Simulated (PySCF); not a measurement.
C2H4Cl, charge -1, singlet, at the geometry of the source list, with bond 5-1 at 1.8 times its length; PBE/STO-3G (PySCF).

PySCF was given this input:
```python
from pyscf import gto, scf, dft

mol = gto.Mole()
mol.atom = '''
    C    -0.524401    0.298022    0.000000
    C     0.981426    0.138218    0.000000
    Cl   -1.347954   -1.289584    0.000000
    H    -0.869380    0.832035    0.885248
    H    -1.145363    1.259245   -1.593446
    H     1.314845   -0.405364    0.885398
    H     1.314845   -0.405364   -0.885398
'''
mol.basis = 'sto-3g'
mol.charge = -1
mol.spin = 0
mol.verbose = 4
mol.build()

mf = dft.RKS(mol)
mf.xc = 'pbe'
mf.kernel()
mo_i, mo_e, stable_i, stable_e = mf.stability(internal=True, external=True, return_status=True, nroots=6, tol=1e-6)
print('internally stable:', stable_i, ' externally stable:', stable_e)
if not stable_e:
    umf = mf.to_uhf() if not hasattr(mf, 'xc') else mf.to_uks()
    umf.scf_summary = {}
    umf.kernel(umf.make_rdm1(mo_e, umf.mo_occ))
mf.analyze()
```

Predict the main parts of the log of this PySCF run.


```
PySCF version 2.14.0

[INPUT] verbose = 4
[INPUT] num. atoms = 7
[INPUT] num. electrons = 34
[INPUT] charge = -1
[INPUT] spin (= nelec alpha-beta = 2S) = 0
[INPUT] symmetry False subgroup None
[INPUT] Mole.unit = angstrom
[INPUT] Symbol           X                Y                Z      unit          X                Y                Z       unit  Magmom
[INPUT]  1 C     -0.524401000000   0.298022000000   0.000000000000 AA   -0.990974269448   0.563179959095   0.000000000000 Bohr   0.0
[INPUT]  2 C      0.981426000000   0.138218000000   0.000000000000 AA    1.854626351527   0.261194165485   0.000000000000 Bohr   0.0
[INPUT]  3 Cl    -1.347954000000  -1.289584000000   0.000000000000 AA   -2.547263888512  -2.436960574621   0.000000000000 Bohr   0.0
[INPUT]  4 H     -0.869380000000   0.832035000000   0.885248000000 AA   -1.642890098174   1.572318276052   1.672876272319 Bohr   0.0
[INPUT]  5 H     -1.145363000000   1.259245000000  -1.593446000000 AA   -2.164422383210   2.379628173728  -3.011176534284 Bohr   0.0
[INPUT]  6 H      1.314845000000  -0.405364000000   0.885398000000 AA    2.484696946254  -0.766026940758   1.673159731238 Bohr   0.0
[INPUT]  7 H      1.314845000000  -0.405364000000  -0.885398000000 AA    2.484696946254  -0.766026940758  -1.673159731238 Bohr   0.0

nuclear repulsion = 92.5087003708492
number of shells = 15
number of NR pGTOs = 69
number of NR cGTOs = 23
basis = sto-3g
ecp = {}

******** <class 'pyscf.dft.rks.RKS'> ********
method = RKS
initial guess = minao
damping factor = 0
level_shift factor = 0
DIIS = <class 'pyscf.scf.diis.CDIIS'>
diis_start_cycle = 1
diis_space = 8
diis_damp = 0
SCF conv_tol = 1e-09
SCF conv_tol_grad = None
SCF max_cycles = 50
direct_scf = True
direct_scf_tol = 1e-13
XC library pyscf.dft.libxc version 7.1.2
    S. Lehtola, C. Steigemann, M. J. T. Oliveira, and M. A. L. Marques,  SoftwareX 7, 1–5 (2018)
XC functionals = pbe
    J. P. Perdew, K. Burke, and M. Ernzerhof,  Phys. Rev. Lett. 77, 3865 (1996)
    J. P. Perdew, K. Burke, and M. Ernzerhof,  Phys. Rev. Lett. 78, 1396 (1997)
    J. P. Perdew, K. Burke, and M. Ernzerhof,  Phys. Rev. Lett. 77, 3865 (1996)
    J. P. Perdew, K. Burke, and M. Ernzerhof,  Phys. Rev. Lett. 78, 1396 (1997)
radial grids:
    Treutler-Ahlrichs [JCP 102, 346 (1995); DOI:10.1063/1.469408] (M4) radial grids

becke partition: Becke, JCP 88, 2547 (1988); DOI:10.1063/1.454033
pruning grids: <function nwchem_prune>
grids dens level: 3
symmetrized grids: False
atomic radii adjust function: <function treutler_atomic_radii_adjust>
small_rho_cutoff = 0
Set gradient conv threshold to 3.16228e-05
Initial guess from minao.
tot grids = 86352
init E= -532.030092116753
cycle= 1 E= -532.115535004485  delta_E= -0.0854  |g|= 0.474  |ddm|= 3.28
cycle= 2 E= -531.045176841372  delta_E= 1.07  |g|= 1.23  |ddm|= 3.72
cycle= 3 E= -532.164607224633  delta_E= -1.12  |g|= 0.336  |ddm|= 3.67
cycle= 4 E= -532.178341515919  delta_E= -0.0137  |g|= 0.234  |ddm|= 0.432
cycle= 5 E= -532.211861330223  delta_E= -0.0335  |g|= 0.102  |ddm|= 0.742
cycle= 6 E= -532.215095846759  delta_E= -0.00323  |g|= 0.0355  |ddm|= 0.23
cycle= 7 E= -532.215955911602  delta_E= -0.00086  |g|= 0.00847  |ddm|= 0.145
cycle= 8 E= -532.215988642299  delta_E= -3.27e-05  |g|= 0.00621  |ddm|= 0.0682
cycle= 9 E= -532.216012979135  delta_E= -2.43e-05  |g|= 0.00279  |ddm|= 0.0352
cycle= 10 E= -532.216017386276  delta_E= -4.41e-06  |g|= 0.000325  |ddm|= 0.0101
cycle= 11 E= -532.21601744529  delta_E= -5.9e-08  |g|= 2.8e-05  |ddm|= 0.000958
cycle= 12 E= -532.216017445754  delta_E= -4.64e-10  |g|= 1.8e-06  |ddm|= 9.2e-05
Extra cycle  E= -532.216017445633  delta_E= 1.21e-10  |g|= 1.37e-05  |ddm|= 5.53e-05
converged SCF energy = -532.216017445633
rhf_internal: lowest eigs of H = [0.37920521 0.91310928 1.07418716 1.14220268 1.23346501 1.33706623]
<class 'pyscf.dft.rks.RKS'> wavefunction is stable in the internal stability analysis

WARN: QR decomposition removed 1 vectors.

rhf_real2complex: lowest eigs of H = [0.03065644 0.16615008 0.17714358 0.21880164 0.25587526 0.29031013]
<class 'pyscf.dft.rks.RKS'> wavefunction is stable in the real -> complex stability analysis
rhf_external: lowest eigs of H = [-0.00961058  0.06076466  0.13608487  0.20654029  0.24106296  0.27024291]
<class 'pyscf.dft.rks.RKS'> wavefunction has an RHF/RKS -> UHF/UKS instability
internally stable: True  externally stable: False

******** <class 'pyscf.dft.uks.UKS'> ********
method = UKS
initial guess = minao
damping factor = 0
level_shift factor = 0
DIIS = <class 'pyscf.scf.diis.CDIIS'>
diis_start_cycle = 1
diis_space = 8
diis_damp = 0
SCF conv_tol = 1e-09
SCF conv_tol_grad = None
SCF max_cycles = 50
direct_scf = True
direct_scf_tol = 1e-13
number electrons alpha = 17  beta = 17
XC library pyscf.dft.libxc version 7.1.2
    S. Lehtola, C. Steigemann, M. J. T. Oliveira, and M. A. L. Marques,  SoftwareX 7, 1–5 (2018)
XC functionals = pbe
    J. P. Perdew, K. Burke, and M. Ernzerhof,  Phys. Rev. Lett. 77, 3865 (1996)
    J. P. Perdew, K. Burke, and M. Ernzerhof,  Phys. Rev. Lett. 78, 1396 (1997)
    J. P. Perdew, K. Burke, and M. Ernzerhof,  Phys. Rev. Lett. 77, 3865 (1996)
    J. P. Perdew, K. Burke, and M. Ernzerhof,  Phys. Rev. Lett. 78, 1396 (1997)
radial grids:
    Treutler-Ahlrichs [JCP 102, 346 (1995); DOI:10.1063/1.469408] (M4) radial grids

becke partition: Becke, JCP 88, 2547 (1988); DOI:10.1063/1.454033
pruning grids: <function nwchem_prune>
grids dens level: 3
symmetrized grids: False
atomic radii adjust function: <function treutler_atomic_radii_adjust>
small_rho_cutoff = 0
Set gradient conv threshold to 3.16228e-05
init E= -532.173981528607
cycle= 1 E= -532.067701841043  delta_E= 0.106  |g|= 0.415  |ddm|= 1.57
cycle= 2 E= -530.336990306663  delta_E= 1.73  |g|= 1.28  |ddm|= 3.47
cycle= 3 E= -532.171818550956  delta_E= -1.83  |g|= 0.193  |ddm|= 3.24
cycle= 4 E= -531.740307997671  delta_E= 0.432  |g|= 0.59  |ddm|= 1.97
cycle= 5 E= -532.208911265174  delta_E= -0.469  |g|= 0.0828  |ddm|= 1.92
cycle= 6 E= -532.211530242164  delta_E= -0.00262  |g|= 0.0527  |ddm|= 0.423
cycle= 7 E= -532.21564092294  delta_E= -0.00411  |g|= 0.0158  |ddm|= 0.139
cycle= 8 E= -532.216023145827  delta_E= -0.000382  |g|= 0.00399  |ddm|= 0.0571
cycle= 9 E= -532.216052787085  delta_E= -2.96e-05  |g|= 0.00302  |ddm|= 0.0304
cycle= 10 E= -532.216061246315  delta_E= -8.46e-06  |g|= 0.00324  |ddm|= 0.0145
cycle= 11 E= -532.216034192842  delta_E= 2.71e-05  |g|= 0.00296  |ddm|= 0.0446
cycle= 12 E= -532.216004180829  delta_E= 3e-05  |g|= 0.0036  |ddm|= 0.0671
cycle= 13 E= -532.216011745542  delta_E= -7.56e-06  |g|= 0.00216  |ddm|= 0.0219
cycle= 14 E= -532.216017429048  delta_E= -5.68e-06  |g|= 9.54e-05  |ddm|= 0.0129
cycle= 15 E= -532.216017395164  delta_E= 3.39e-08  |g|= 0.000228  |ddm|= 0.00151
cycle= 16 E= -532.21601744461  delta_E= -4.94e-08  |g|= 5.34e-05  |ddm|= 0.00124
cycle= 17 E= -532.216017445232  delta_E= -6.22e-10  |g|= 2.59e-05  |ddm|= 0.000729
Extra cycle  E= -532.216017409868  delta_E= 3.54e-08  |g|= 0.000179  |ddm|= 0.000674
SCF not converged.
SCF energy = -532.216017409868 after 50 cycles  <S^2> = 5.6684829e-08  2S+1 = 1.0000001
**** SCF Summaries ****
Total Energy =                        -532.216017445633270
Nuclear Repulsion Energy =              92.508700370849240
One-electron Energy =                 -926.734877708438944
Two-electron Energy =                  302.010159891956448
Two-electron Coulomb Energy =          342.595981058039342
DFT Exchange-Correlation Energy =      -40.585821166082894
**** MO energy ****
MO #1   energy= -99.2912759566254  occ= 2
MO #2   energy= -9.47100102871814  occ= 2
MO #3   energy= -9.29870151562415  occ= 2
MO #4   energy= -8.66719706811032  occ= 2
MO #5   energy= -6.51895008423563  occ= 2
MO #6   energy= -6.50384764158656  occ= 2
MO #7   energy= -6.50315364722668  occ= 2
MO #8   energy= -0.465828866830736 occ= 2
MO #9   energy= -0.309260869598557 occ= 2
MO #10  energy= -0.211162855242163 occ= 2
MO #11  energy= -0.087507783372777 occ= 2
MO #12  energy= -0.0407483260860781 occ= 2
MO #13  energy= -0.0148736495606657 occ= 2
MO #14  energy= 0.0176410623438024 occ= 2
MO #15  energy= 0.0547143237931154 occ= 2
MO #16  energy= 0.107361029032232  occ= 2
MO #17  energy= 0.242863907653414  occ= 2
MO #18  energy= 0.273511409438357  occ= 0
MO #19  energy= 0.420003240666381  occ= 0
MO #20  energy= 0.633146328799213  occ= 0
MO #21  energy= 0.712527872791171  occ= 0
MO #22  energy= 0.727632795995895  occ= 0
MO #23  energy= 0.755366623359358  occ= 0
 ** Mulliken pop on meta-lowdin orthogonal AOs  **
 ** Mulliken pop  **
pop of  0 C 1s            1.99963
pop of  0 C 2s            1.17299
pop of  0 C 2px           1.00065
pop of  0 C 2py           0.89978
pop of  0 C 2pz           0.99030
pop of  1 C 1s            1.99958
pop of  1 C 2s            1.14246
pop of  1 C 2px           0.98897
pop of  1 C 2py           1.32023
pop of  1 C 2pz           0.93321
pop of  2 Cl 1s           2.00000
pop of  2 Cl 2s           1.99989
pop of  2 Cl 3s           1.92634
pop of  2 Cl 2px          1.99990
pop of  2 Cl 2py          1.99956
pop of  2 Cl 2pz          1.99998
pop of  2 Cl 3px          1.88720
pop of  2 Cl 3py          1.50058
pop of  2 Cl 3pz          1.96416
pop of  3 H 1s            0.99749
pop of  4 H 1s            1.20826
pop of  5 H 1s            1.03034
pop of  6 H 1s            1.03852
 ** Mulliken atomic charges  **
charge of    0C =     -0.06334
charge of    1C =     -0.38445
charge of    2Cl =     -0.27760
charge of    3H =      0.00251
charge of    4H =     -0.20826
charge of    5H =     -0.03034
charge of    6H =     -0.03852

WARN: System has nonzero charge -1; the dipole moment is origin-dependent.
Location of origin: [0. 0. 0.]

Dipole moment(X, Y, Z, Debye):  0.69725,  0.10291,  1.64949
```

The run did not converge; its last values are not results.
